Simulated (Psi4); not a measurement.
# SCl2O2 (SMILES O=S(=O)(Cl)Cl) at HSE06/cc-pVDZ, part 2 of 2

Psi4 1.11. The steps go on from the part before.

## 3. The doublet cation

input.inp

```
memory 1600 mb

molecule molecule1 {
  1 2
  O      0.866100     0.300300    -1.246600
  S     -0.068500     0.126800    -0.197800
  O     -1.381700     0.653700    -0.241000
  Cl    -0.209600    -1.845200     0.179900
  Cl     0.793700     0.764400     1.505600
  symmetry c1
}

set {
  basis cc-pVDZ
  reference uks
  puream true
  e_convergence 1e-09
  d_convergence 1e-08
  scf_type pk
  dft_radial_points 99
  dft_spherical_points 590
  maxiter 200
}

energy_value = energy('hse06')
print_variables()
```

On the command line:

```bash
$ psi4 -i input.inp -o input.out -n 1
```

input.out:

```text
Psi4 1.11 release

   => Loading Basis Set <=

    Name: CC-PVDZ
    Role: ORBITAL
    Keyword: BASIS

         ---------------------------------------------------------
                                   SCF
                              UKS Reference
                        1 Threads,   1525 MiB Core
         ---------------------------------------------------------

  ==> Geometry <==

    Molecular point group: c1
    Full point group: C1

    Geometry (in Angstrom), charge = 1, multiplicity = 2:

       Center              X                  Y                   Z               Mass
    ------------   -----------------  -----------------  -----------------  -----------------
         O            0.791504993239     0.438322279449    -1.461850002879    15.994914619570
         S           -0.143095006761     0.264822279449    -0.413050002879    31.972071174400
         O           -1.456295006761     0.791722279449    -0.456250002879    15.994914619570
         CL          -0.284195006761    -1.707177720551    -0.035350002879    34.968852682000
         CL           0.719104993239     0.902422279449     1.290349997121    34.968852682000

  Running in c1 symmetry.

  Rotational constants: A =      0.11620  B =      0.07772  C =      0.06410 [cm^-1]
  Rotational constants: A =   3483.62069  B =   2330.09741  C =   1921.76463 [MHz]
  Nuclear repulsion =  404.866142157148261

  Charge       = 1
  Multiplicity = 2
  Electrons    = 65
  Nalpha       = 33
  Nbeta        = 32

  ==> Algorithm <==

  SCF Algorithm Type is PK.
  DIIS enabled.
  MOM disabled.
  Fractional occupation disabled.
  Guess Type is SAD.
  Energy threshold   = 1.00e-09
  Density threshold  = 1.00e-08
  Integral threshold = 1.00e-12

  ==> Primary Basis <==

  Basis Set: CC-PVDZ
    Blend: CC-PVDZ
    Number of shells: 36
    Number of basis functions: 82
    Number of Cartesian functions: 87
    Spherical Harmonics?: true
    Max angular momentum: 2

  ==> DFT Potential <==

   => LibXC <=

    Version 7.1.2

   => Composite Functional: HSE06 <=

    HSE06 Hyb-GGA Exchange-Correlation Functional

    Deriv               =              1
    GGA                 =           TRUE
    Meta                =          FALSE

    Exchange Hybrid     =           TRUE
    MP2 Hybrid          =          FALSE

   => Exchange Functionals <=

    1.0000   short-range part of the PBE (default w=0 gives PBEh) [omega = 0.1100]
    -0.2500   short-range part of the PBE (default w=0 gives PBEh) [omega = 0.1100]

   => Exact (HF) Exchange <=

    -0.2500            HF,LR [omega = 0.1100]
    0.2500               HF

   => Correlation Functionals <=

    1.0000   Perdew, Burke & Ernzerhof

   => LibXC Density Thresholds  <==

    XC_HYB_GGA_XC_HSE06:  1.00E-15

   => Molecular Quadrature <=

    Radial Scheme          =       TREUTLER
    Pruning Scheme         =           NONE
    Nuclear Scheme         =       TREUTLER

    Blocking Scheme        =         OCTREE
    BS radius alpha        =              1
    Pruning alpha          =              1
    Radial Points          =             99
    Spherical Points       =            590
    Total Points           =         267300
    Total Blocks           =           2039
    Max Points             =            256
    Max Functions          =             82
    Weights Tolerance      =       1.00E-15

  ==> Integral Setup <==

  Using in-core PK algorithm.
   Calculation information:
      Number of atoms:                   5
      Number of AO shells:              36
      Number of primitives:            194
      Number of atomic orbitals:        87
      Number of basis functions:        82

      Integral cutoff                 1.00e-12
      Number of threads:                 1

  Performing in-core PK
  Using 17375718 doubles for integral storage.
  We computed 215810 shell quartets total.
  Whereas there are 222111 unique shell quartets.

  Computing range-separated integrals for PK
  We computed 215810 wK shell quartets total.
  Whereas there are 222111 wK unique shell quartets.

  ==> DiskJK: Disk-Based J/K Matrices <==

    J tasked:                  Yes
    K tasked:                  Yes
    wK tasked:                 Yes
    Omega:               1.100E-01
    Memory [MiB]:              583
    Schwarz Cutoff:          1E-12

  Cached 100.0% of DFT collocation blocks in 0.548 [GiB].

  Minimum eigenvalue in the overlap matrix is 9.5610398700E-03.
  Reciprocal condition number of the overlap matrix is 2.7597383759E-03.
    Using symmetric orthogonalization.

  ==> Pre-Iterations <==

  SCF Guess: Superposition of Atomic Densities via on-the-fly atomic UHF (no occupation information).

   -------------------------
    Irrep   Nso     Nmo
   -------------------------
     A         82      82
   -------------------------
    Total      82      82
   -------------------------

  ==> Iterations <==

                        Total Energy        Delta E     RMS |[F,P]|

   @UKS iter SAD: -1468.98576445372601   -1.46899e+03   0.00000e+00
   @UKS iter   1: -1467.66649244914379    1.31927e+00   1.07330e-02 DIIS/ADIIS
   @UKS iter   2: -1464.81397823826046    2.85251e+00   3.10558e-02 DIIS/ADIIS
   @UKS iter   3: -1467.95214691750630   -3.13817e+00   3.31771e-03 DIIS/ADIIS
   @UKS iter   4: -1467.82888413541036    1.23263e-01   6.39928e-03 DIIS/ADIIS
   @UKS iter   5: -1467.98625020968325   -1.57366e-01   1.10191e-03 DIIS/ADIIS
   @UKS iter   6: -1467.99053048353494   -4.28027e-03   4.11650e-04 DIIS/ADIIS
   @UKS iter   7: -1467.99154799698613   -1.01751e-03   1.10365e-04 DIIS/ADIIS
   @UKS iter   8: -1467.99160400445294   -5.60075e-05   1.84418e-04 DIIS/ADIIS
   @UKS iter   9: -1467.99171495734413   -1.10953e-04   7.54110e-05 DIIS
   @UKS iter  10: -1467.99176694343510   -5.19861e-05   4.87876e-05 DIIS
   @UKS iter  11: -1467.99179566680323   -2.87234e-05   2.35050e-05 DIIS
   @UKS iter  12: -1467.99179701139337   -1.34459e-06   2.58932e-05 DIIS
   @UKS iter  13: -1467.99180237914948   -5.36776e-06   6.17125e-06 DIIS
   @UKS iter  14: -1467.99180476912284   -2.38997e-06   6.73617e-06 DIIS
   @UKS iter  15: -1467.99180018832749    4.58080e-06   3.92929e-06 DIIS
   @UKS iter  16: -1467.99179883472743    1.35360e-06   3.84169e-06 DIIS
   @UKS iter  17: -1467.99179863665381    1.98074e-07   2.52766e-06 DIIS
   @UKS iter  18: -1467.99179868627562   -4.96218e-08   2.13479e-06 DIIS
   @UKS iter  19: -1467.99179865137125    3.49044e-08   1.17851e-06 DIIS
   @UKS iter  20: -1467.99179866148665   -1.01154e-08   2.12597e-06 DIIS
   @UKS iter  21: -1467.99179863043764    3.10490e-08   1.88931e-06 DIIS
   @UKS iter  22: -1467.99179856787873    6.25589e-08   1.36759e-06 DIIS
   @UKS iter  23: -1467.99179852748125    4.03975e-08   5.19519e-07 DIIS
   @UKS iter  24: -1467.99179854981730   -2.23361e-08   2.98264e-07 DIIS
   @UKS iter  25: -1467.99179854131717    8.50014e-09   8.97918e-08 DIIS
   @UKS iter  26: -1467.99179855923921   -1.79220e-08   1.36562e-08 DIIS
   @UKS iter  27: -1467.99179855924126   -2.04636e-12   1.03303e-08 DIIS
   @UKS iter  28: -1467.99179855924513   -3.86535e-12   8.87134e-09 DIIS
  Energy and wave function converged.

  ==> Post-Iterations <==

   Electrons on quadrature grid:
      Nalpha   =   33.0000002054 ; deviation = 2.054e-07
      Nbeta    =   32.0000001909 ; deviation = 1.909e-07
      Ntotal   =   65.0000003962 ; deviation = 3.962e-07

   @Spin Contamination Metric:   4.878123834E-03
   @S^2 Expected:                7.500000000E-01
   @S^2 Observed:                7.548781238E-01
   @S   Expected:                5.000000000E-01
   @S   Observed:                5.000000000E-01

    Orbital Energies [Eh]
    ---------------------

    Alpha Occupied:

       1A   -102.042815     2A   -102.042804     3A    -89.557836
       4A    -19.503389     5A    -19.503237     6A     -9.852998
       7A     -9.852956     8A     -8.495038     9A     -7.585599
      10A     -7.585587    11A     -7.582232    12A     -7.582222
      13A     -7.572061    14A     -7.572052    15A     -6.429516
      16A     -6.429467    17A     -6.428296    18A     -1.448273
      19A     -1.334801    20A     -1.194888    21A     -1.164063
      22A     -0.916772    23A     -0.819625    24A     -0.778479
      25A     -0.743326    26A     -0.678926    27A     -0.654468
      28A     -0.646654    29A     -0.637664    30A     -0.632398
      31A     -0.617464    32A     -0.591200    33A     -0.577749

    Alpha Virtual:

      34A     -0.367041    35A     -0.275178    36A     -0.191326
      37A     -0.156451    38A      0.086697    39A      0.124816
      40A      0.181484    41A      0.190322    42A      0.209293
      43A      0.226468    44A      0.232095    45A      0.245376
      46A      0.285878    47A      0.287534    48A      0.289560
      49A      0.310733    50A      0.389049    51A      0.396062
      52A      0.397388    53A      0.402043    54A      0.404029
      55A      0.472735    56A      0.504386    57A      0.510066
      58A      0.551589    59A      0.556977    60A      0.566561
      61A      0.598463    62A      0.652973    63A      0.745314
      64A      0.797971    65A      0.828620    66A      0.847009
      67A      0.910483    68A      0.976687    69A      1.052478
      70A      1.099591    71A      1.649539    72A      1.708412
      73A      2.293665    74A      2.293804    75A      2.306391
      76A      2.325232    77A      2.392882    78A      2.464682
      79A      2.569691    80A      2.699960    81A      3.018608
      82A      3.102110

    Beta Occupied:

       1A   -102.039351     2A   -102.039342     3A    -89.558013
       4A    -19.501010     5A    -19.500882     6A     -9.849474
       7A     -9.849436     8A     -8.495260     9A     -7.581199
      10A     -7.581191    11A     -7.572680    12A     -7.572670
      13A     -7.570074    14A     -7.570065    15A     -6.429926
      16A     -6.429749    17A     -6.428461    18A     -1.444708
      19A     -1.329442    20A     -1.177292    21A     -1.141123
      22A     -0.907124    23A     -0.808611    24A     -0.774512
      25A     -0.740906    26A     -0.642754    27A     -0.641268
      28A     -0.634580    29A     -0.614444    30A     -0.612881
      31A     -0.575702    32A     -0.573805

    Beta Virtual:

      33A     -0.547865    34A     -0.361270    35A     -0.265754
      36A     -0.186910    37A     -0.155606    38A      0.093932
      39A      0.135164    40A      0.184619    41A      0.193616
      42A      0.213635    43A      0.227294    44A      0.243701
      45A      0.252014    46A      0.292442    47A      0.300595
      48A      0.310725    49A      0.315160    50A      0.411672
      51A      0.416361    52A      0.421330    53A      0.422885
      54A      0.430166    55A      0.477797    56A      0.512632
      57A      0.518433    58A      0.555850    59A      0.560031
      60A      0.580201    61A      0.612470    62A      0.655557
      63A      0.753712    64A      0.799250    65A      0.832130
      66A      0.853061    67A      0.918952    68A      0.977579
      69A      1.059583    70A      1.104551    71A      1.652208
      72A      1.711121    73A      2.300992    74A      2.301199
      75A      2.313748    76A      2.332067    77A      2.394459
      78A      2.471664    79A      2.576151    80A      2.700876
      81A      3.021819    82A      3.104257

    Final Occupation by Irrep:
              A
    DOCC [    32 ]
    SOCC [     1 ]
    NA   [    33 ]
    NB   [    32 ]

  @UKS Final Energy: -1467.99179855924513

   => Energetics <=

    Nuclear Repulsion Energy =            404.8661421571482606
    One-Electron Energy =               -2814.5949149243924694
    Two-Electron Energy =                1017.2684032511401711
    DFT Exchange-Correlation Energy =     -75.5314290431410029
    Empirical Dispersion Energy =           0.0000000000000000
    VV10 Nonlocal Energy =                  0.0000000000000000
    Total Energy =                      -1467.9917985592451259

  UHF NO Occupations:
  HONO-2 :   31  A 1.9994393
  HONO-1 :   32  A 1.9987254
  HONO-0 :   33  A 1.0000000
  LUNO+0 :   34  A 0.0012746
  LUNO+1 :   35  A 0.0005607
  LUNO+2 :   36  A 0.0002242
  LUNO+3 :   37  A 0.0002239

Computation Completed

Properties will be evaluated at   0.000000,   0.000000,   0.000000 [a0]

Properties computed using the SCF density matrix

 Multipole Moments:

 ------------------------------------------------------------------------------------
     Multipole            Electronic (a.u.)      Nuclear  (a.u.)        Total (a.u.)
 ------------------------------------------------------------------------------------

 L = 1.  Multiply by 2.5417464519 to convert [e a0] to [Debye]
 Dipole X            :          0.7123286           -0.4051014            0.3072272
 Dipole Y            :         -1.3169301            0.7495985           -0.5673316
 Dipole Z            :          2.0533729           -1.1689849            0.8843879
 Magnitude           :                                                    1.0947126

 ------------------------------------------------------------------------------------

	total time  =         43 seconds =       0.72 minutes

  Variable Map:
  ----------------------------------------------------------------------------
  "CURRENT ENERGY"              =>   -1467.991798559245
  "CURRENT REFERENCE ENERGY"    =>   -1467.991798559245
  "DD SOLVATION ENERGY"         =>       0.000000000000
  "DFT FUNCTIONAL TOTAL ENERGY" =>   -1467.991798559245
  "DFT TOTAL ENERGY"            =>   -1467.991798559245
  "DFT VV10 ENERGY"             =>       0.000000000000
  "DFT XC ENERGY"               =>     -75.531429043141
  "GRID ELECTRONS ALPHA"        =>      33.000000205366
  "GRID ELECTRONS BETA"         =>      32.000000190876
  "GRID ELECTRONS TOTAL"        =>      65.000000396243
  "NUCLEAR REPULSION ENERGY"    =>     404.866142157148
  "ONE-ELECTRON ENERGY"         =>   -2814.594914924392
  "PCM POLARIZATION ENERGY"     =>       0.000000000000
  "PE ENERGY"                   =>       0.000000000000
  "SCF ITERATION ENERGY"        =>   -1467.991798559245
  "SCF ITERATIONS"              =>      28.000000000000
  "SCF TOTAL ENERGY"            =>   -1467.991798559245
  "TWO-ELECTRON ENERGY"         =>    1017.268403251140
  "XC GRID RADIAL POINTS"       =>      99.000000000000
  "XC GRID SPHERICAL POINTS"    =>     590.000000000000
  "XC GRID TOTAL POINTS"        =>  267300.000000000000

  Array Variable Map:
  ----------------------------------------------------------------------------
  "CURRENT DIPOLE"              =>       0.307227201787 ... 0.884387938334 1 by 3
  "SCF DIPOLE"                  =>       0.307227201787 ... 0.884387938334 1 by 3
  "SCF TOTAL ENERGIES"          =>   -1468.985764453726 ... -1467.991798559245 1 by 29

    Psi4 run time: 0:00:43.24
```

Run time: 44 s. Hardware: 1 thread of AMD EPYC 9R45 (Zen 5), shared host; peak memory 1 GiB.

## 4. What came out

This closing draws on all 2 parts.

Level: HSE06/cc-pVDZ.

| quantity | value |
| --- | --- |
| singlet SCl2O2: total energy | -1468.44010 Eh |
| singlet SCl2O2: dipole moment | 1.44 D |
| singlet SCl2O2: HOMO energy | -9.29 eV |
| singlet SCl2O2: LUMO energy | -3.28 eV |
| singlet SCl2O2: HOMO–LUMO gap | 6.01 eV |
| doublet cation: total energy | -1467.99180 Eh |
| doublet cation: HOMO energy (highest over α and β) | -15.61 eV |
| doublet cation: LUMO energy (lowest over α and β) | -14.91 eV |
| doublet cation: ⟨S²⟩ | 0.755 |
| vertical ionisation energy (to the doublet cation) | 12.199 eV |

The vertical ionisation energy comes to 12.20 eV (1177 kJ/mol). The negative HOMO energy of the first species, 9.29 eV, lies 2.91 eV below that difference. At HSE06/cc-pVDZ: Experiment gives 1.81 D for the dipole moment (NIST CCCBDB), so the computed value is 0.37 D (20 %) too low.
